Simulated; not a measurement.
With DFT-PBEsol with PAW potentials, WC in the hexagonal phase (P-6m2; W on 1a, C on 1f) relaxes to a = 2.899 Å, c = 2.827 Å. C has 6 nearest neighbours from 2.19 Å (trigonal prismatic). Against the elements it lies at -0.24 eV/atom, with no fitted shifts.

Electronic character: metallic (no gap). Gap from PBEsol with spin–orbit coupling: none (metallic).

The bulk modulus is 406 GPa. The relaxed-ion elastic constants in GPa are C11 = 737, C12 = 245, C13 = 187, C33 = 989, C44 = 321. The elastic constants imply a Debye temperature near 655 K. The highest mode at Γ lies at 621 cm⁻¹.

Measured, for comparison: ΔH_f (eV/atom) -0.21 [room temperature; 298 K; as given in Amanda Wang, Ryan Kingsbury, Matthew McDermott et al., Scientific Reports (2021), doi:10.1038/s41598-021-94550-5] against -0.24. The calculation is for a static lattice.

The PBEsol relaxation kept the symmetry of its start; of distortions, only those at the zone centre were tested. The run is not spin-polarised. As this level gives no gap, shear constants depend on the k-mesh and smearing (Fermi–Dirac, 0.1 eV here). As this level gives no gap, phonon frequencies hold no LO–TO term and depend on the k-mesh and smearing (Fermi–Dirac, 0.1 eV here). The references are the lowest solids computed at this level, not always the standard phases. Scalar-relativistic: spin–orbit coupling is off unless named, which matters more the heavier the elements.

Potentials: the earlier of the program's two PAW sets. The files were generated under PBE; for other functionals the program regenerates the frozen cores, and for LDA and PBEsol the local potential too.
